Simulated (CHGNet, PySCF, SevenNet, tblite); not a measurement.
## Zinc-blende AlP, cohesive energy

Reference value: 4.32 eV/atom (measured, static lattice: zero-point vibration energy added, sources range from 4.20 to 4.32; as tabulated in Mejia-Rodriguez and Trickey (2018), arXiv:1807.09216).

```
level (code)              value (eV/atom)  cell (Å³/atom)  error (eV/atom)
------------------------  ---------------  --------------  ---------------
GFN2-xTB (tblite)                    5.05           21.05            +0.73
CHGNet 0.3.0 (CHGNet)                3.99           20.93            -0.33
SevenNet-0 (SevenNet)                3.82           20.84            -0.50
SevenNet-l3i5 (SevenNet)             3.90           20.80            -0.42
PBE (PySCF)                   4.04 ± 0.05           20.90            -0.28
Hartree–Fock (PySCF)          2.74 ± 0.09           20.98            -1.58
MP2 (PySCF)                    4.60 ± 0.1           19.83            +0.28
```

Leaving aside GFN2-xTB, CHGNet 0.3.0, SevenNet-0, SevenNet-l3i5, which can be fitted to such values or carry a doubt: Nearest, and too close to rank with a margin of 0.12 eV/atom (twice that across the reference) picked here for doubts on the reference and the settings: MP2 (+0.28 eV/atom), PBE (-0.28 eV/atom). Farthest off: Hartree–Fock (-1.58 eV/atom). Within 0.3 eV/atom: PBE, MP2. The lowest first-principles rung that does so: DFT without exact exchange (PBE).

A ± on a computed value is a rough bar: the spread of its extrapolation, a floor set from checks against published values, or a statistical error. GFN2-xTB: the free atoms are run in the same model without spin. GFN2-xTB: the method was fitted mainly to molecules. GFN2-xTB: the run uses a supercell at the zone centre in place of a k mesh. CHGNet 0.3.0, SevenNet-0, SevenNet-l3i5: free atoms can lie outside what these potentials were trained on. CHGNet 0.3.0: the energies of CHGNet 0.3.0 hold corrections fitted to measured formation enthalpies. Each level is taken at its own relaxed cell.

Machine-learned potentials (CHGNet 0.3.0, SevenNet-0, SevenNet-l3i5) are trained on DFT data, which may include these solids.

Differences are worked out from the printed values.
